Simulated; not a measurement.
A calculation on 2H MoTe2 returned lattice constant a 3.542 Å, lattice parameter c 14.176 Å, equilibrium volume per atom 25.67 Å³/atom.

For reference: lattice constant a 3.518 Å (measured, 300 K, not corrected to a static lattice; as tabulated in arXiv:1605.07067); lattice parameter c 13.974 Å (measured, 300 K, not corrected to a static lattice; as tabulated in arXiv:1605.07067).

Problem. Which level of theory produced these numbers?
(A) PBEsol
(B) r²SCAN+rVV10
(C) r²SCAN
(D) rVV10

Solution. B, r²SCAN+rVV10

The others give: r²SCAN 3.563 Å, 14.731 Å, 27.01 Å³/atom; rVV10 3.598 Å, 14.221 Å, 26.58 Å³/atom; PBEsol 3.494 Å, 14.004 Å, 24.68 Å³/atom.

Unless a cell is named, each level is at its own relaxed cell (PBEsol 24.68, r²SCAN 27.01, r²SCAN+rVV10 25.67, rVV10 26.58 Å³/atom).

Caveats: the cell comes from a level without a dispersion term, which matters for the spacing of layers, chains or molecules (r²SCAN, PBEsol). The program's density-functional and Hartree–Fock values are scalar-relativistic unless marked +SOC, with PAW data made under PBE.
